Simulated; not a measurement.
According to plane-wave PAW PBE, HfO2 in the monoclinic phase (P2_1/c; Hf on 4e, O on 4e, O on 4e) relaxes to a = 5.162 Å, b = 5.212 Å, c = 5.353 Å, β = 99.7°. Its formation energy from the elements is -3.44 eV/atom, with no fitted shifts.

The Kohn–Sham gap is 4.04 eV (indirect).

Measured, for comparison: gap (eV) 5.70 [temperature not stated; as given in Kamal Choudhary, Qin Zhang, Andrew C.E. Reid et al., Scientific Data (2018), arXiv:1804.01032] against 4.04 (no spin–orbit coupling). The calculation is for a static lattice.

Symmetry was held in the PBE relaxation. No spin polarisation was allowed. The references are the lowest solids computed at this level, not always the standard phases (solids in place of the gases). Spin–orbit coupling is left out wherever it is not named.

Potentials: the earlier of the program's two PAW sets.
